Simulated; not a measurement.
# B2 (singlet): one geometry, many settings at distance B1–B2 = 1.792 Å

What do other methods and options give for B2 (singlet) at this geometry, and how long do they take?

Program: an electronic-structure code, Gaussian basis. Level of theory: the settings change from run to run. These are calculated values, not measurements.

29 further runs of the same task are left out: 6 for a known fault of the program, 19 that didn't finish, 4 set aside as unsound or not needed.

### 1 The geometry

The geometry derives from a PBE0/def2-TZVP stationary point (not a proven minimum). One bond is set to the value named and the two fragments are kept rigid.

2 atoms, charge 0, spin multiplicity 1.

Atoms are counted from 1 here; the program's logs count them from 0.

Bond lengths: B1–B2 1.792 Å.

### 2 BCCD(T) on UHF/cc-pVDZ

The input, in.yaml:

```yaml
crystal:
  periodic: [false, false, false]
  atoms:
    - {symbol: B, position_ang: [0.000000, 0.000000, 0.000000]}
    - {symbol: B, position_ang: [0.000000, 0.000000, 1.792000]}
basis:
  gaussian: {orbitals: cc-pVDZ}
magnetization: {spin_polarized: true, initial_magnetization: 0}
correlation: {method: bccd_t, electrons: outside_noble_gas}
```

Started as:

```
> dft run in.yaml --threads 1 --pin off --events-out ev --progress --plain --max-ram 2393MiB
```

Log, cut to the lines that bear on the results:

```text
Functional definition: HF
  name "HF"
  cite "Fock, Z. Phys. 61, 126 (1930) doi:10.1007/BF01340294"
  parent pbe
[...]
266 factors; integrals over basis functions are off by at most 1.2e-3 eV
[...]
mean field -1336.74623602 eV, -49.1245180944 hartree, gradient 1.8e-6 eV, S^2 1.312890; 28 other end points of the search recorded, 0 dependent functions left out
determinant -1336.74623602 eV, -49.1245180944 hartree, with singles and doubles -1339.92078128 eV, -49.2411804811 hartree
determinant -1336.57604326 eV, -49.1182636259 hartree, with singles and doubles -1339.73875753 eV, -49.2344912316 hartree
determinant -1336.23924505 eV, -49.1058865201 hartree, with singles and doubles -1339.88250967 eV, -49.2397740255 hartree
determinant -1336.09960609 eV, -49.1007548828 hartree, with singles and doubles -1339.23212388 eV, -49.2158727885 hartree
determinant -1335.77291702 eV, -49.0887492811 hartree, with singles and doubles -1339.16349706 eV, -49.2133507992 hartree
determinant -1335.76955882 eV, -49.0886258694 hartree, with singles and doubles -1339.06166869 eV, -49.2096086758 hartree
determinant -1335.52542441 eV, -49.0796540954 hartree, with singles and doubles -1339.60731409 eV, -49.2296607745 hartree
determinant -1335.25822839 eV, -49.0698348228 hartree, with singles and doubles -1339.88783432 eV, -49.2399697027 hartree
determinant -1334.79727054 eV, -49.0528949343 hartree, with singles and doubles -1338.50424830 eV, -49.1891238543 hartree
determinant -1336.74623602 eV, -49.1245180944 hartree, with singles and doubles -1339.92618975 eV, -49.2413792387 hartree
determinant -1336.57604326 eV, -49.1182636259 hartree, with singles and doubles -1339.79301494 eV, -49.2364851548 hartree
determinant -1336.23924505 eV, -49.1058865201 hartree, with singles and doubles -1339.89803473 eV, -49.2403445608 hartree
determinant -1335.52542441 eV, -49.0796540954 hartree, with singles and doubles -1339.86537537 eV, -49.2391443514 hartree
determinant -1335.25822839 eV, -49.0698348228 hartree, with singles and doubles -1339.89226370 eV, -49.2401324795 hartree
2 core orbitals not correlated: weight in the atoms' cores, before any rotation towards them, 1.000 or more for the frozen orbitals, at most 0.000 for the correlated occupied ones
reference -1335.25822839 eV, -49.0698348228 hartree; 3, 3 occupied and 23, 23 virtual orbitals, 266 factors
second order -3.66665300 eV of doubles, -0.00000000 eV of singles
cycle   1  -4.55513131 eV  change    7.9e-2 eV  update   1.7e-2
[...]
cycle  13  -4.57258540 eV  change    4.2e-7 eV  update   2.5e-6
perturbative correction -0.45485461 eV, -0.0167155985 hartree
WARN: the results are in doubt because among natural orbitals full CI differs from the method by +0.369 eV
Total energy: -1340.28566840 eV, -49.2545898353 hartree
In doubt: among natural orbitals full CI differs from the method by +0.369 eV
```

Wall time 2.9 s (1 thread of AMD EPYC 7B13, shared host).

From the report: ⟨S²⟩ of the determinant 1.011 (pure singlet: 0.00); correlation -5.0274 eV; largest double amplitude 0.25. The determinant is far from a pure spin state, so its energy mixes those of several spin states (harmless only where they are near-degenerate, as at dissociation). Mind the lines of doubt at the end of the log.

### 3 BCCD on RHF/aug-cc-pVDZ

The input, in.yaml:

```yaml
crystal:
  periodic: [false, false, false]
  atoms:
    - {symbol: B, position_ang: [0.000000, 0.000000, 0.000000]}
    - {symbol: B, position_ang: [0.000000, 0.000000, 1.792000]}
basis:
  gaussian: {orbitals: aug-cc-pVDZ, point_charges: [{charge: -1.00, position_ang: [2.869, -0.374, -0.544]}]}
magnetization: {spin_polarized: false}
correlation: {method: bccd, electrons: outside_noble_gas, diis_vectors: 1}
output: {forces: true}
```

Launched as before.

Log, cut to the lines that bear on the results:

```text
Functional definition: HF
  name "HF"
  cite "Fock, Z. Phys. 61, 126 (1930) doi:10.1007/BF01340294"
  parent pbe
[...]
460 factors; integrals over basis functions are off by at most 1.1e-3 eV
[...]
mean field -1336.34082609 eV, -49.1096195544 hartree, gradient 1.4e-6 eV, S^2 0.000000; 9 other end points of the search recorded, 0 dependent functions left out; unrestricted orbitals would lower it
determinant -1336.34082609 eV, -49.1096195544 hartree, with singles and doubles -1340.33620876 eV, -49.2564471595 hartree
determinant -1335.04870029 eV, -49.0621348071 hartree, with singles and doubles -1340.22585139 eV, -49.2523916010 hartree
determinant -1334.32347246 eV, -49.0354831759 hartree, with singles and doubles -1339.60471102 eV, -49.2295651133 hartree
determinant -1336.34082609 eV, -49.1096195544 hartree, with singles and doubles -1340.32387063 eV, -49.2559937415 hartree
determinant -1335.04870029 eV, -49.0621348071 hartree, with singles and doubles -1340.20124471 eV, -49.2514873222 hartree
[...]
unrestricted determinant -1337.49191273 eV, -49.1519212084 hartree, S^2 1.2889
2 core orbitals not correlated: weight in the atoms' cores, before any rotation towards them, 1.000 or more for the frozen orbitals, at most 0.000 for the correlated occupied ones
reference -1336.34082609 eV, -49.1096195544 hartree; 3, 3 occupied and 41, 41 virtual orbitals, 460 factors
second order -2.74803143 eV of doubles, -0.00000000 eV of singles
cycle   1  -3.99402308 eV  change   -1.1e-2 eV  update   1.6e-2
[...]
cycle  12  -3.97550640 eV  change   -3.2e-8 eV  update   4.0e-7
[...]
Total energy: -1340.31633249 eV, -49.2557167200 hartree
Atom 0 at     0.000000     0.000000     0.000000 Å, force     0.385815    -0.050294    -0.988452 eV/Å
Atom 1 at     0.000000     0.000000     1.792000 Å, force     0.271561    -0.035400     0.694185 eV/Å
Dipole moment:     0.659719    -0.086000    -0.230432 e Å
```

Wall time 4.3 s (1 thread of AMD EPYC 7B13, shared host).

From the report: correlation -3.9755 eV; largest double amplitude 0.10.

### 4 CCSDT(Q)/B on RHF/cc-pVDZ

The input, in.yaml:

```yaml
crystal:
  periodic: [false, false, false]
  atoms:
    - {symbol: B, position_ang: [0.000000, 0.000000, 0.000000]}
    - {symbol: B, position_ang: [0.000000, 0.000000, 1.792000]}
basis:
  gaussian: {orbitals: cc-pVDZ}
magnetization: {spin_polarized: false}
correlation: {method: ccsdt_q_b, electrons: outside_noble_gas, diis_vectors: 1}
output: {forces: true}
```

Same command.

Log, cut to the lines that bear on the results:

```text
Functional definition: HF
  name "HF"
  cite "Fock, Z. Phys. 61, 126 (1930) doi:10.1007/BF01340294"
  parent pbe
[...]
492 factors; integrals over basis functions are off by at most 8.8e-8 eV
[...]
mean field -1335.35921038 eV, -49.0735458426 hartree, gradient 9.9e-7 eV, S^2 0.000000; 6 other end points of the search recorded, 0 dependent functions left out; unrestricted orbitals would lower it
[...]
determinant -1335.35921038 eV, -49.0735458426 hartree, with singles and doubles -1339.31319505 eV, -49.2188520991 hartree
determinant -1334.34090237 eV, -49.0361237132 hartree, with singles and doubles -1339.49305958 eV, -49.2254619986 hartree
determinant -1335.35921038 eV, -49.0735458426 hartree, with singles and doubles -1339.33566321 eV, -49.2196777886 hartree
determinant -1334.34090237 eV, -49.0361237132 hartree, with singles and doubles -1339.49707354 eV, -49.2256095087 hartree
unrestricted determinant -1336.74623887 eV, -49.1245181995 hartree, S^2 1.3129
2 core orbitals not correlated: weight in the atoms' cores, before any rotation towards them, 1.000 or more for the frozen orbitals, at most 0.000 for the correlated occupied ones
reference -1334.34090237 eV, -49.0361237132 hartree; 3, 3 occupied and 23, 23 virtual orbitals, 492 factors
second order -4.06620634 eV of doubles, -0.00000000 eV of singles
cycle   1  -4.53038976 eV  change   -4.6e-1 eV  update   1.4e-1
[...]
cycle  52  -5.58645245 eV  change   -7.5e-9 eV  update   1.4e-7
perturbative correction -0.07234614 eV, -0.0026586716 hartree
[...]
Total energy: -1339.99970095 eV, -49.2440807257 hartree
Atom 0 at     0.000000     0.000000     0.000000 Å, force    -0.000000     0.000000     1.867047 eV/Å
Atom 1 at     0.000000     0.000000     1.792000 Å, force    -0.000000    -0.000000    -1.867047 eV/Å
Dipole moment:    -0.000000     0.000000    -0.000000 e Å
```

Run time: 13 s. Hardware: 1 thread of AMD EPYC 7B13, shared host.

From the report: correlation -5.6588 eV; T1 0.041; largest double amplitude 0.33.

### 5 CCSDT on RHF/aug-cc-pVDZ

The input, in.yaml:

```yaml
crystal:
  periodic: [false, false, false]
  atoms:
    - {symbol: B, position_ang: [0.000000, 0.000000, 0.000000]}
    - {symbol: B, position_ang: [0.000000, 0.000000, 1.792000]}
basis:
  gaussian: {orbitals: aug-cc-pVDZ}
magnetization: {spin_polarized: false}
correlation: {method: ccsdt, electrons: all, diis_vectors: 1}
scf: {lower_state_search: light}
```

Same command.

Log, cut to the lines that bear on the results:

```text
Functional definition: HF
  name "HF"
  cite "Fock, Z. Phys. 61, 126 (1930) doi:10.1007/BF01340294"
  parent pbe
[...]
752 factors; integrals over basis functions are off by at most 1.3e-7 eV
[...]
mean field -1335.49073574 eV, -49.0783793102 hartree, gradient 6.3e-7 eV, S^2 0.000000; 6 other end points of the search recorded, 0 dependent functions left out; unrestricted orbitals would lower it
determinant -1335.49073574 eV, -49.0783793102 hartree, with singles and doubles -1339.57916136 eV, -49.2286261806 hartree
determinant -1334.37000941 eV, -49.0371933772 hartree, with singles and doubles -1339.66168283 eV, -49.2316587887 hartree
determinant -1335.49073574 eV, -49.0783793102 hartree, with singles and doubles -1339.57115632 eV, -49.2283320008 hartree
determinant -1334.37000941 eV, -49.0371933772 hartree, with singles and doubles -1339.64247710 eV, -49.2309529913 hartree
[...]
unrestricted determinant -1336.79721425 eV, -49.1263915101 hartree, S^2 1.3066
reference -1334.37000941 eV, -49.0371933772 hartree; 5, 5 occupied and 41, 41 virtual orbitals, 752 factors
second order -4.21051286 eV of doubles, -0.00000000 eV of singles
cycle   1  -4.65718263 eV  change   -4.5e-1 eV  update   1.4e-1
[...]
cycle 106  -5.71916996 eV  change    1.4e-7 eV  update   2.7e-7
Total energy: -1340.08917937 eV, -49.2473689966 hartree
```

Wall time 90 s (1 thread of AMD EPYC 7B13, shared host).

From the report: correlation -5.7192 eV; T1 0.032; largest double amplitude 0.28.

### 6 The runs in one table

Where basis and cores are those of an earlier FCI/cc-pVDZ run (-1340.0717 eV), and the state is the same kind, the miss against it is given. † marks a result that the program doubts.

```tsv
level	correlated	functions	energy (eV)	from FCI (meV)	time
BCCD(T) on UHF/cc-pVDZ †	outside noble gas	28	-1340.2857	-213.9	2.9 s
BCCD on RHF/aug-cc-pVDZ (beside a point charge)	outside noble gas	46	-1340.3163		4.3 s
CCSDT(Q)/B on RHF/cc-pVDZ	outside noble gas	28	-1339.9997	72.0	13 s
CCSDT on RHF/aug-cc-pVDZ	all	46	-1340.0892		90 s
```

### 7 Summary of results

```
quantity                            value
    runs                                4
quickest  BCCD(T) on UHF/cc-pVDZ †, 2.9 s
 slowest   CCSDT on RHF/aug-cc-pVDZ, 90 s
```

**Reading.** Total energies in different bases, with other cores or another treatment of relativity can't be set against each other. CCSDT on RHF/aug-cc-pVDZ took 31 times as long as BCCD(T) on UHF/cc-pVDZ †; the jobs differ in more than the method. Among the correlated runs with a miss given, it spans -214 to +72 meV.
